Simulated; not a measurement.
Lattice constant a of some bcc solids

Method: Hartree–Fock (PAW). References are measured values corrected to a static lattice. The table is a random draw of 8 from 9 solids with such references.

Values in Å.

```json
[
 {"solid": "bcc Ba", "reference": "4.995¶", "Hartree–Fock": "5.741", "error (%)": "+14.9"},
 {"solid": "bcc V", "reference": "3.021", "Hartree–Fock": "3.005", "error (%)": "-0.53"},
 {"solid": "bcc Li", "reference": "3.449¶", "Hartree–Fock": "3.687", "error (%)": "+6.90"},
 {"solid": "bcc Rb", "reference": "5.576¶", "Hartree–Fock": "6.280", "error (%)": "+12.6"},
 {"solid": "bcc Mo", "reference": "3.141", "Hartree–Fock": "3.181", "error (%)": "+1.27"},
 {"solid": "bcc Na", "reference": "4.214", "Hartree–Fock": "4.510", "error (%)": "+7.02"},
 {"solid": "bcc W", "reference": "3.16", "Hartree–Fock": "3.203", "error (%)": "+1.36"},
 {"solid": "bcc K", "reference": "5.212¶", "Hartree–Fock": "5.791", "error (%)": "+11.1"}
]
```

Over these 8 solids the mean error is +6.84 %, the mean absolute error 6.97 % (median 6.96 %), and the worst case bcc Ba at +14.9 %; the value is above the reference in 7 of 8 cases. Over all 9, from unrounded values, the mean error is +6.40 % and the mean absolute error 6.52 % (median 6.89 %).

All these references are brought to a static lattice.

Spin–orbit coupling is left out, also for the solids with elements from indium on (bcc Ba, bcc W); its size isn't shown.

¶ marks references of a special kind: bcc Ba, 4.995 Å (measured, low-temperature or extrapolated to 0 K; zero-point anharmonic expansion removed, our sources range from 4.995 to 5.004; as tabulated in Csonka et al. (2009), arXiv:0903.4037); bcc Li, 3.449 Å (measured, low-temperature or extrapolated to 0 K; zero-point anharmonic expansion removed, our sources range from 3.443 to 3.453; as tabulated in Csonka et al. (2009), arXiv:0903.4037); bcc Rb, 5.576 Å (measured, low-temperature or extrapolated to 0 K; zero-point anharmonic expansion removed; as tabulated in Csonka et al. (2009), arXiv:0903.4037); bcc K, 5.212 Å (measured, low-temperature or extrapolated to 0 K; zero-point anharmonic expansion removed; as tabulated in Csonka et al. (2009), arXiv:0903.4037).

Exact exchange on metals is sensitive to the k mesh.

Differences are worked out from the printed values.

Caveats: the cell's volume is over a tenth larger than the measured one for bcc Ba, bcc Li, bcc Rb, bcc Na and bcc K, all held in the bcc structure. The equation-of-state fit for bcc Mo is poor (its pressure derivative of the bulk modulus comes out at 15.5, far above the usual values near 4), so its lattice constant and small error are less certain. The program's density-functional and Hartree–Fock values are scalar-relativistic unless marked +SOC, with PAW data made under PBE.

The program's runs of these crystals have no spin polarisation. Meta-GGAs and exact exchange favour moments, which can bear on bcc V.

Not in this set, of the bcc solids with a reference value in our tables and a result at some level: 4 for no value at Hartree–Fock (not run, a failed fit, an unstable or unbound cell, or a value held back for tests); 3 for a high-temperature or high-pressure phase. These can be a level's best or worst cases. Solids without a released value at any level aren't counted. Layered and molecular crystals are counted apart. The metals Ce to Yb are counted apart.

References as tabulated in Csonka et al. (2009), arXiv:0903.4037; Mejia-Rodriguez and Trickey (2018), arXiv:1807.09216.
